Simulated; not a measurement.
# PNH2 (triplet): correlated methods under varied settings at a displaced geometry (v2)

Aim: run PNH2 (triplet) at one geometry under a spread of methods and options, and see what each costs and gives.

Method: the settings change from run to run; program: unnamed code, Gaussian basis.

25 further runs of the same task are left out: 1 for a mislabelled method, 8 that didn't finish, 16 set aside as unsound or not needed.

## (1) The system

The geometry is a PBE0/def2-TZVP stationary point (not a proven minimum) with its atoms shifted at random (size 0.100 Å).

4 atoms, charge 0, spin multiplicity 3.

Atoms are counted from 1 here; the program's logs count them from 0.

Bond lengths: N1–P2 1.678 Å, N1–H3 0.992 Å, N1–H4 1.085 Å. Angles: P2–N1–H3 122.4°, P2–N1–H4 121.4°, H3–N1–H4 114.9°.

As a file:

```xyz
4
charge 0, multiplicity 3
N     0.11067   -0.00330    1.07699
P    -0.05421    0.00507   -0.59328
H     0.02241    0.81988    1.62338
H     0.10552   -0.92985    1.64159
```

## (2) MP2 on ROHF/cc-pVDZ

Input file in.yaml:

```yaml
crystal:
  periodic: [false, false, false]
  atoms:
    - {symbol: N, position_ang: [0.110666, -0.003302, 1.076992]}
    - {symbol: P, position_ang: [-0.054208, 0.005072, -0.593276]}
    - {symbol: H, position_ang: [0.022413, 0.819881, 1.623377]}
    - {symbol: H, position_ang: [0.105521, -0.929854, 1.641591]}
basis:
  gaussian: {orbitals: cc-pVDZ, fitting: {mean_field: def2-universal-jkfit}}
magnetization: {spin_polarized: false, initial_magnetization: 2}
hamiltonian: {pseudopotentials: {relativity: scalar}}
correlation: {method: mp2, electrons: all}
accuracy: high
scf: {lower_state_search: off}
```

Launch:

```sh
$ dft run in.yaml --threads 1 --pin off --events-out ev --progress --plain --max-ram 2393MiB
```

Output:

```text
Functional definition: HF
  name "HF"
  cite "Fock, Z. Phys. 61, 126 (1930) doi:10.1007/BF01340294"
  parent pbe
  exchange = exact_x
  correlation = 0
these checks for a lower state are left out or cut short: stability, starts, cluster_reference, orbital_swaps, neighbouring_geometries, increment
241 factors; integrals over basis functions are off by at most 2.3e-1 eV
mean field evaluation 1: about -10803.6673 eV, gradient 2.1e1 eV
mean field evaluation 2: about -10804.5087 eV, gradient 1.1e1 eV
mean field evaluation 4: about -10804.8534 eV, gradient 3.4e-1 eV
mean field -10804.85565421 eV, -397.0711214979 hartree, gradient 1.6e-8 eV, S^2 2.000000; 0 other end points of the search recorded, 0 dependent functions left out
reference -10804.85565421 eV, -397.0711214979 hartree; 13, 11 occupied and 29, 31 virtual orbitals, 241 factors
second order -7.22740365 eV of doubles, -0.08927243 eV of singles
Total energy: -10812.17233029 eV, -397.3400043844 hartree
Relativity: scalar
Checks for a lower state left out: stability, starts, cluster_reference, orbital_swaps, neighbouring_geometries, increment
```

Wall time 0.09 s (1 thread of Intel Xeon 6975P-C, shared host).

## (3) BCCD on UHF/cc-pVDZ

Input file in.yaml:

```yaml
crystal:
  periodic: [false, false, false]
  atoms:
    - {symbol: N, position_ang: [0.110666, -0.003302, 1.076992]}
    - {symbol: P, position_ang: [-0.054208, 0.005072, -0.593276]}
    - {symbol: H, position_ang: [0.022413, 0.819881, 1.623377]}
    - {symbol: H, position_ang: [0.105521, -0.929854, 1.641591]}
basis:
  gaussian: {orbitals: cc-pVDZ, fitting: {mean_field: def2-universal-jkfit}}
magnetization: {spin_polarized: true, initial_magnetization: 2}
correlation: {method: bccd, electrons: outside_noble_gas}
```

Launched as before.

Output, shortened:

```text
Functional definition: HF
  name "HF"
  cite "Fock, Z. Phys. 61, 126 (1930) doi:10.1007/BF01340294"
  parent pbe
[...]
241 factors; integrals over basis functions are off by at most 2.3e-1 eV
[...]
mean field -10784.44450031 eV, -396.3210254275 hartree, gradient 1.3e-6 eV, S^2 2.026060; 0 other end points of the search recorded, 0 dependent functions left out
6 core orbitals not correlated: weight in the atoms' cores, before any rotation towards them, 1.000 or more for the frozen orbitals, at most 0.000 for the correlated occupied ones
reference -10784.44450031 eV, -396.3210254275 hartree; 7, 5 occupied and 29, 31 virtual orbitals, 241 factors
second order -6.85235582 eV of doubles, -0.00000000 eV of singles
cycle   1  -7.30926029 eV  change   -4.6e-1 eV  update   6.8e-2
[...]
cycle  11  -7.57416223 eV  change   -3.3e-6 eV  update   7.8e-6
Total energy: -10792.01866255 eV, -396.5993707556 hartree
```

It took 0.45 s on 1 thread of Intel Xeon 6975P-C, shared host.

From the report: ⟨S²⟩ of the determinant 2.026 (pure triplet: 2.00); correlation -7.5742 eV; largest double amplitude 0.04.

## (4) MRCISD+Q(relaxed)(12,7)/6-31G

Input file in.yaml:

```yaml
crystal:
  periodic: [false, false, false]
  atoms:
    - {symbol: N, position_ang: [0.110666, -0.003302, 1.076992]}
    - {symbol: P, position_ang: [-0.054208, 0.005072, -0.593276]}
    - {symbol: H, position_ang: [0.022413, 0.819881, 1.623377]}
    - {symbol: H, position_ang: [0.105521, -0.929854, 1.641591]}
basis:
  gaussian: {orbitals: 6-31G}
magnetization: {spin_polarized: false, initial_magnetization: 2}
correlation: {method: fic_mrcisd_q_relaxed, electrons: all, active_space: {window: {electrons: 12, orbitals: 7}}}
scf: {lower_state_search: off}
```

The command is unchanged.

Output, shortened:

```text
Functional definition: HF
  name "HF"
  cite "Fock, Z. Phys. 61, 126 (1930) doi:10.1007/BF01340294"
  parent pbe
[...]
336 factors; integrals over basis functions are off by at most 2.4e-4 eV
[...]
mean field -10782.52237702 eV, -396.2503886993 hartree, gradient 1.9e-6 eV, S^2 2.000000; 0 other end points of the search recorded, 0 dependent functions left out
reference -10782.52237702 eV, -396.2503886993 hartree; 13, 11 occupied and 13, 15 virtual orbitals, 336 factors
state -10782.52914583 eV, -396.2506374484 hartree
contracted CI cycle   1: correlation 0.00000000 eV, 0.0000000000 hartree, residual 1.87e1 eV
contracted CI cycle   2: correlation -3.95445614 eV, -0.1453235826 hartree, residual 3.67e0 eV
contracted CI cycle   3: correlation -4.16358697 eV, -0.1530089991 hartree, residual 1.29e0 eV
contracted CI cycle   4: correlation -4.19277429 eV, -0.1540816132 hartree, residual 4.48e-1 eV
contracted CI cycle   5: correlation -4.19565081 eV, -0.1541873234 hartree, residual 1.39e-1 eV
contracted CI cycle   6: correlation -4.19598213 eV, -0.1541994991 hartree, residual 4.38e-2 eV
contracted CI cycle   7: correlation -4.19600907 eV, -0.1542004893 hartree, residual 1.28e-2 eV
contracted CI cycle   8: correlation -4.19601219 eV, -0.1542006039 hartree, residual 4.47e-3 eV
contracted CI cycle   9: correlation -4.19601247 eV, -0.1542006140 hartree, residual 1.49e-3 eV
state -10782.52914583 eV, -396.2506374484 hartree; corrected -10787.01019562 eV, -396.4153129908 hartree
Total energy: -10787.01019562 eV, -396.4153129908 hartree
Checks for a lower state left out: stability, starts, cluster_reference, orbital_swaps, neighbouring_geometries, increment
```

Run time: 0.75 s. Hardware: 1 thread of Intel Xeon 6975P-C, shared host.

From the report: 49 determinants; active occupations 2.00, 2.00, 2.00, 2.00, 2.00, 1.00, 1.00.

## (5) MRCISD+Q(relaxed)(2,7)/6-31G

Edit in.yaml of step 4 so:

```diff
@@ -10,3 +10,2 @@
 magnetization: {spin_polarized: false, initial_magnetization: 2}
-correlation: {method: fic_mrcisd_q_relaxed, electrons: all, active_space: {window: {electrons: 12, orbitals: 7}}}
-scf: {lower_state_search: off}
+correlation: {method: fic_mrcisd_q_relaxed, electrons: outside_noble_gas, active_space: {window: {electrons: 2, orbitals: 7}, states: [{multiplicity: 3, weights: [1, 1]}], root: 1}}
```

The command is unchanged.

Output, shortened:

```text
Functional definition: HF
  name "HF"
  cite "Fock, Z. Phys. 61, 126 (1930) doi:10.1007/BF01340294"
  parent pbe
[...]
571 factors; integrals over basis functions are off by at most 1.3e-7 eV
[...]
mean field -10782.52250263 eV, -396.2503933155 hartree, gradient 1.9e-6 eV, S^2 2.000000; 0 other end points of the search recorded, 0 dependent functions left out
reference -10782.52250263 eV, -396.2503933155 hartree; 13, 11 occupied and 13, 15 virtual orbitals, 571 factors
state -10782.48191752 eV, -396.2489018402 hartree
state -10777.59106542 eV, -396.0691663407 hartree
contracted CI cycle   1: correlation 0.00000000 eV, 0.0000000000 hartree, residual 1.73e1 eV
contracted CI cycle   2: correlation -3.92076856 eV, -0.1440855868 hartree, residual 3.22e0 eV
contracted CI cycle   3: correlation -4.11350748 eV, -0.1511686117 hartree, residual 7.75e-1 eV
contracted CI cycle   4: correlation -4.12481469 eV, -0.1515841441 hartree, residual 2.10e-1 eV
[...]
contracted CI cycle   7: correlation -4.67091719 eV, -0.1716530405 hartree, residual 1.67e-1 eV
contracted CI cycle   8: correlation -4.67154854 eV, -0.1716762425 hartree, residual 6.02e-2 eV
contracted CI cycle   9: correlation -4.67162937 eV, -0.1716792129 hartree, residual 2.14e-2 eV
contracted CI cycle  10: correlation -4.67164137 eV, -0.1716796537 hartree, residual 8.59e-3 eV
contracted CI cycle  11: correlation -4.67164745 eV, -0.1716798773 hartree, residual 1.76e-2 eV
contracted CI cycle  12: correlation -4.67164156 eV, -0.1716796609 hartree, residual 6.71e-3 eV
contracted CI cycle  13: correlation -4.67164257 eV, -0.1716796979 hartree, residual 2.61e-3 eV
contracted CI cycle  14: correlation -4.67164275 eV, -0.1716797047 hartree, residual 1.03e-3 eV
contracted CI cycle  15: correlation -4.67164278 eV, -0.1716797057 hartree, residual 3.72e-4 eV
state -10777.59106542 eV, -396.0691663407 hartree; corrected -10782.79752337 eV, -396.2605001413 hartree
WARN: 1 active orbitals are nearly empty or full. The corrections depend on them more than the energy does, and are more stable in an active space without them
Total energy: -10782.79752337 eV, -396.2605001413 hartree
```

It took 1.9 s on 1 thread of Intel Xeon 6975P-C, shared host.

From the report: 49 determinants; active occupations (of the averaged states) 1.00, 0.50, 0.50, 0.00, 0.00, 0.00, 0.00. The report marks this result as in doubt.

## (6) BCCD on UHF/6-31G

Input file in.yaml:

```yaml
crystal:
  periodic: [false, false, false]
  atoms:
    - {symbol: N, position_ang: [0.110666, -0.003302, 1.076992]}
    - {symbol: P, position_ang: [-0.054208, 0.005072, -0.593276]}
    - {symbol: H, position_ang: [0.022413, 0.819881, 1.623377]}
    - {symbol: H, position_ang: [0.105521, -0.929854, 1.641591]}
basis:
  gaussian: {orbitals: 6-31G}
magnetization: {spin_polarized: true, initial_magnetization: 2}
correlation: {method: bccd, electrons: outside_noble_gas, diis_vectors: 2}
scf: {lower_state_search: full}
```

Launched as before.

Output, shortened:

```text
Functional definition: HF
  name "HF"
  cite "Fock, Z. Phys. 61, 126 (1930) doi:10.1007/BF01340294"
  parent pbe
[...]
336 factors; integrals over basis functions are off by at most 2.4e-4 eV
[...]
mean field -10782.62271870 eV, -396.2540761882 hartree, gradient 7.1e-6 eV, S^2 2.013479; 2 other end points of the search recorded, 0 dependent functions left out
6 core orbitals not correlated: weight in the atoms' cores, before any rotation towards them, 1.000 or more for the frozen orbitals, at most 0.000 for the correlated occupied ones
reference -10782.62271870 eV, -396.2540761882 hartree; 7, 5 occupied and 13, 15 virtual orbitals, 336 factors
second order -3.83292701 eV of doubles, -0.00000000 eV of singles
cycle   1  -4.04480162 eV  change   -2.1e-1 eV  update   5.9e-2
[...]
cycle  13  -4.24288361 eV  change   -7.1e-6 eV  update   8.8e-6
Total energy: -10786.86560232 eV, -396.4099992850 hartree
```

It took 0.3 s on 1 thread of Intel Xeon 6975P-C, shared host.

From the report: ⟨S²⟩ of the determinant 2.013 (pure triplet: 2.00); correlation -4.2429 eV; largest double amplitude 0.04.

## (7) MP2 on UHF/cc-pVDZ

Edit in.yaml of step 6 so:

```diff
@@ -8,5 +8,4 @@
 basis:
-  gaussian: {orbitals: 6-31G}
+  gaussian: {orbitals: cc-pVDZ}
 magnetization: {spin_polarized: true, initial_magnetization: 2}
-correlation: {method: bccd, electrons: outside_noble_gas, diis_vectors: 2}
-scf: {lower_state_search: full}
+correlation: {method: mp2, electrons: outside_noble_gas}
```

Launched as before.

Output:

```text
Functional definition: HF
  name "HF"
  cite "Fock, Z. Phys. 61, 126 (1930) doi:10.1007/BF01340294"
  parent pbe
  exchange = exact_x
  correlation = 0
415 factors; integrals over basis functions are off by at most 1.4e-3 eV
mean field evaluation 1: about -10783.0976 eV, gradient 1.5e1 eV
mean field evaluation 2: about -10783.1347 eV, gradient 1.5e1 eV
mean field evaluation 4: about -10784.3840 eV, gradient 2.2e0 eV
mean field evaluation 8: about -10784.4452 eV, gradient 1.4e-1 eV
mean field -10784.44575822 eV, -396.3210716545 hartree, gradient 1.7e-6 eV, S^2 2.026064; 0 other end points of the search recorded, 0 dependent functions left out
6 core orbitals not correlated: weight in the atoms' cores, before any rotation towards them, 1.000 or more for the frozen orbitals, at most 0.000 for the correlated occupied ones
reference -10784.44575822 eV, -396.3210716545 hartree; 7, 5 occupied and 29, 31 virtual orbitals, 415 factors
second order -6.85376235 eV of doubles, -0.00000000 eV of singles
Total energy: -10791.29952057 eV, -396.5729427753 hartree
```

Wall time 0.18 s (1 thread of Intel Xeon 6975P-C, shared host).

From the report: ⟨S²⟩ of the determinant 2.026 (pure triplet: 2.00).

## (8) BCCD(T)/cc-pVDZ

Edit in.yaml of step 7 so:

```diff
@@ -8,4 +8,5 @@
 basis:
-  gaussian: {orbitals: cc-pVDZ}
+  gaussian: {orbitals: cc-pVDZ, fitting: {mean_field: def2-universal-jkfit}}
 magnetization: {spin_polarized: true, initial_magnetization: 2}
-correlation: {method: mp2, electrons: outside_noble_gas}
+hamiltonian: {xc: {name: B3LYP}}
+correlation: {method: bccd_t, electrons: valence, diis_vectors: 4}
```

Same command.

Output, shortened:

```text
Functional definition: B3LYP
  name "B3LYP"
  cite "Stephens, Devlin, Chabalowski & Frisch, J. Phys. Chem. 98, 11623 (1994) doi:10.1021/j100096a001"
  cite "Becke, Phys. Rev. A 38, 3098 (1988) doi:10.1103/PhysRevA.38.3098"
  cite "Lee, Yang & Parr, Phys. Rev. B 37, 785 (1988) doi:10.1103/PhysRevB.37.785"
  cite "Vosko, Wilk & Nusair, Can. J. Phys. 58, 1200 (1980) doi:10.1139/p80-159"
[...]
241 factors; integrals over basis functions are off by at most 2.3e-1 eV
[...]
mean field -10810.06695234 eV, -397.2626331721 hartree, gradient 8.6e-6 eV, S^2 2.004888; 0 other end points of the search recorded, 0 dependent functions left out
6 core orbitals not correlated: weight in the atoms' cores, before any rotation towards them, 1.000 or more for the frozen orbitals, at most 0.000 for the correlated occupied ones
reference -10784.08048513 eV, -396.3076481163 hartree; 7, 5 occupied and 29, 31 virtual orbitals, 241 factors
second order -7.20057265 eV of doubles, -0.21307214 eV of singles
cycle   1  -7.62714380 eV  change   -2.2e-1 eV  update   6.3e-2
[...]
cycle  11  -7.87784473 eV  change   -3.6e-6 eV  update   9.3e-6
perturbative correction -0.20849395 eV, -0.0076620112 hartree
Total energy: -10792.16682380 eV, -396.6048155813 hartree
```

Wall time 0.81 s (1 thread of Intel Xeon 6975P-C, shared host).

From the report: ⟨S²⟩ of the determinant 2.005 (pure triplet: 2.00); correlation -8.0863 eV; largest double amplitude 0.04.

## (9) MRCISD+Q(6,4)/6-31G

Input file in.yaml:

```yaml
crystal:
  periodic: [false, false, false]
  atoms:
    - {symbol: N, position_ang: [0.110666, -0.003302, 1.076992]}
    - {symbol: P, position_ang: [-0.054208, 0.005072, -0.593276]}
    - {symbol: H, position_ang: [0.022413, 0.819881, 1.623377]}
    - {symbol: H, position_ang: [0.105521, -0.929854, 1.641591]}
basis:
  gaussian: {orbitals: 6-31G}
magnetization: {spin_polarized: false, initial_magnetization: 2}
correlation: {method: fic_mrcisd_q, electrons: valence, active_space: {window: {electrons: 6, orbitals: 4}}}
scf: {lower_state_search: off}
```

Launched as before.

Output, shortened:

```text
Functional definition: HF
  name "HF"
  cite "Fock, Z. Phys. 61, 126 (1930) doi:10.1007/BF01340294"
  parent pbe
[...]
336 factors; integrals over basis functions are off by at most 2.4e-4 eV
[...]
mean field -10782.52237702 eV, -396.2503886993 hartree, gradient 1.9e-6 eV, S^2 2.000000; 0 other end points of the search recorded, 0 dependent functions left out
reference -10782.52237702 eV, -396.2503886993 hartree; 13, 11 occupied and 13, 15 virtual orbitals, 336 factors
state -10782.52914582 eV, -396.2506374482 hartree
contracted CI cycle   1: correlation 0.00000000 eV, 0.0000000000 hartree, residual 1.72e1 eV
contracted CI cycle   2: correlation -3.86522834 eV, -0.1420445214 hartree, residual 3.23e0 eV
contracted CI cycle   3: correlation -4.04969535 eV, -0.1488235590 hartree, residual 7.98e-1 eV
contracted CI cycle   4: correlation -4.06158680 eV, -0.1492605619 hartree, residual 2.05e-1 eV
contracted CI cycle   5: correlation -4.06240621 eV, -0.1492906748 hartree, residual 4.95e-2 eV
contracted CI cycle   6: correlation -4.06245399 eV, -0.1492924306 hartree, residual 1.49e-2 eV
contracted CI cycle   7: correlation -4.06245835 eV, -0.1492925907 hartree, residual 5.00e-3 eV
contracted CI cycle   8: correlation -4.06245884 eV, -0.1492926087 hartree, residual 1.93e-3 eV
contracted CI cycle   9: correlation -4.06245891 eV, -0.1492926113 hartree, residual 6.45e-4 eV
state -10782.52914582 eV, -396.2506374482 hartree; corrected -10786.86329302 eV, -396.4099144198 hartree
Total energy: -10786.86329302 eV, -396.4099144198 hartree
Checks for a lower state left out: stability, starts, cluster_reference, orbital_swaps, neighbouring_geometries, increment
```

Run time: 0.3 s. Hardware: 1 thread of Intel Xeon 6975P-C, shared host.

From the report: 16 determinants; active occupations 2.00, 2.00, 1.00, 1.00.

## (10) CCSDTQ on UHF/STO-3G

Input file in.yaml:

```yaml
crystal:
  periodic: [false, false, false]
  atoms:
    - {symbol: N, position_ang: [0.110666, -0.003302, 1.076992]}
    - {symbol: P, position_ang: [-0.054208, 0.005072, -0.593276]}
    - {symbol: H, position_ang: [0.022413, 0.819881, 1.623377]}
    - {symbol: H, position_ang: [0.105521, -0.929854, 1.641591]}
basis:
  gaussian: {orbitals: STO-3G}
magnetization: {spin_polarized: true, initial_magnetization: 2}
correlation: {method: ccsdtq, electrons: valence}
```

Same command.

Output, shortened:

```text
Functional definition: HF
  name "HF"
  cite "Fock, Z. Phys. 61, 126 (1930) doi:10.1007/BF01340294"
  parent pbe
[...]
259 factors; integrals over basis functions are off by at most 2.6e-8 eV
[...]
mean field -10660.43978664 eV, -391.7639362533 hartree, gradient 1.1e-6 eV, S^2 2.006502; 0 other end points of the search recorded, 0 dependent functions left out
6 core orbitals not correlated: weight in the atoms' cores, before any rotation towards them, 1.000 or more for the frozen orbitals, at most 0.000 for the correlated occupied ones
reference -10660.43978664 eV, -391.7639362533 hartree; 7, 5 occupied and 3, 5 virtual orbitals, 259 factors
second order -1.54303518 eV of doubles, -0.00000000 eV of singles
cycle   1  -1.84617023 eV  change   -3.0e-1 eV  update   5.4e-2
[...]
cycle  13  -2.07108628 eV  change   -3.5e-8 eV  update   1.2e-6
Total energy: -10662.51087292 eV, -391.8400472703 hartree
```

Run time: 7 s. Hardware: 1 thread of Intel Xeon 6975P-C, shared host.

From the report: ⟨S²⟩ of the determinant 2.007 (pure triplet: 2.00); correlation -2.0711 eV; T1 0.016; largest double amplitude 0.05.

## (11) The runs in one table

Where basis and cores are those of an earlier UCCSDT(Q)/cc-pVDZ run (-10792.2623 eV), and the state is the same kind, the miss against it is given. † marks a result that the program doubts.

```
                                                        level         correlated  functions  energy (eV)  from UCCSDT(Q) (meV)    time
                         MP2 on ROHF/cc-pVDZ (relativity set)                all         42  -10812.1723                        0.09 s
                                          BCCD on UHF/cc-pVDZ  outside noble gas         42  -10792.0187                 243.7  0.45 s
                                MRCISD+Q(relaxed)(12,7)/6-31G                all         26  -10787.0102                        0.75 s
MRCISD+Q(relaxed)(2,7)/6-31G (excited root 1 of an average) †  outside noble gas         26  -10782.7975                         1.9 s
                                            BCCD on UHF/6-31G  outside noble gas         26  -10786.8656                         0.3 s
                                           MP2 on UHF/cc-pVDZ  outside noble gas         42  -10791.2995                 962.8  0.18 s
                          BCCD(T)/cc-pVDZ (on B3LYP orbitals)            valence         42  -10792.1668                  95.5  0.81 s
                                          MRCISD+Q(6,4)/6-31G            valence         26  -10786.8633                         0.3 s
                                         CCSDTQ on UHF/STO-3G            valence         16  -10662.5109                           7 s
```

## (12) Summary of results

| quantity | value |
| --- | --- |
| runs | 9 |
| quickest | MP2 on ROHF/cc-pVDZ (relativity set), 0.09 s |
| slowest | CCSDTQ on UHF/STO-3G, 7 s |

Total energies in different bases, with other cores or another treatment of relativity can't be set against each other. CCSDTQ on UHF/STO-3G took 78 times as long as MP2 on ROHF/cc-pVDZ (relativity set); the jobs differ in more than the method. Among the correlated runs with a miss given, it spans +96 to +963 meV. Cores frozen from Kohn-Sham orbitals shift the total energy.
